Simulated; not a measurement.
According to PBEsol in a plane-wave PAW code, Ge in the diamond structure (Fd-3m) relaxes to a = 5.676 Å. Ge has 4 nearest neighbours from 2.46 Å (tetrahedral).

Electronic character: no gap, with almost no states at the Fermi level (zero-gap or semimetallic).

An equation-of-state fit gives a bulk modulus of 67.2 GPa. The relaxed-ion elastic constants in GPa are C11 = 114, C12 = 43.8, C44 = 57.9. The elastic constants imply a Debye temperature near 348 K.

Measured, for comparison: gap (eV) 0.79 [static lattice; as given in Anna Miglio, Véronique Brousseau-Couture, Emile Godbout et al., npj Computational Materials (2020), arXiv:2011.12765] against 0.00 (no spin–orbit coupling); a (Å) 5.644 [static lattice; 0 K; as given in Daniel Mejia-Rodriguez, S. B. Trickey, Physical review. B. (2018), arXiv:1807.09216] against 5.676; B₀ (GPa) 77.3 [static lattice; 0 K; as given in arXiv:2110.11888] against 67.2. The calculation is for a static lattice.

The PBEsol relaxation kept the symmetry of its start. As this level gives no gap, shear constants depend on the k-mesh and smearing (Fermi–Dirac, 0.1 eV here). Spin–orbit coupling is left out wherever it is not named.

Potentials: the later of the program's two PAW sets.
